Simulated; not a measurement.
We consider chalcopyrite CdSnP2, described by PBE-D4 (plane waves, PAW).

Settings: plane-wave cutoff 520 eV, 8×8×8 k mesh, Fermi–Dirac smearing 0.01 eV, scalar-relativistic PAW data made under PBE.

Response to compression and expansion (c/a stays at 1.958):

Shape and atoms are relaxed at each volume.

```json
[
 {"V (Å³/atom)": "24.208", "P (GPa)": "2.84", "direct gap at Γ (eV)": "0.603"},
 {"V (Å³/atom)": "24.712", "P (GPa)": "1.33", "direct gap at Γ (eV)": "0.509"},
 {"V (Å³/atom)": "25.216", "P (GPa)": "-0.02", "direct gap at Γ (eV)": "0.418"},
 {"V (Å³/atom)": "25.721", "P (GPa)": "-1.22", "direct gap at Γ (eV)": "0.329"},
 {"V (Å³/atom)": "26.225", "P (GPa)": "-2.29", "direct gap at Γ (eV)": "0.243"}
]
```

A straight line through the gaps at Γ against ln V gives a volume deformation potential dE_g(Γ)/d ln V of -4.5 eV: the gap at Γ widens under compression.

Measured, for comparison: band gap 1.17 eV (temperature not stated, not corrected to a static lattice, direct or pseudo-direct at Γ; as tabulated in Ghosh et al. (2024), arXiv:2401.16805).

Note: the relaxation could not lower the start's symmetry, so the cell can be a saddle point above a distorted one; the bulk modulus comes from volumes at which shape and atoms were relaxed.

Spin–orbit coupling is not included.
